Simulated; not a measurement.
We consider cubic perovskite BaSnO3, described by r²SCAN (plane waves, PAW).

Settings: plane-wave cutoff 560 eV, 8×8×8 k mesh, Fermi–Dirac smearing 0.01 eV, scalar-relativistic PAW data made under PBE.

Response to compression and expansion:

| V (Å³/atom) | P (GPa) | direct gap at Γ (eV) | smallest gap on the k mesh (eV) |
|---|---|---|---|
| 13.256 | 11.34 | 2.853 | 2.403 |
| 13.538 | 7.11 | 2.570 | 2.110 |
| 13.820 | 3.35 | 2.300 | 1.831 |
| 14.102 | -0.01 | 2.041 | 1.564 |
| 14.384 | -2.99 | 1.793 | 1.310 |
| 14.666 | -5.65 | 1.555 | 1.068 |
| 14.948 | -8.01 | 1.327 | 0.836 |

The fundamental gap (1.56 eV at the equilibrium volume, with added k points) lies elsewhere than Γ–Γ.

Measured, for comparison: band gap 2.95 eV (temperature not stated, not corrected to a static lattice, indirect, from the absorption edge of a single crystal; as tabulated in Kim et al. (2012), arXiv:1207.0764).

Note: the relaxation could not lower the start's symmetry, so the cell can be a saddle point above a distorted one.

Spin–orbit coupling is not included.
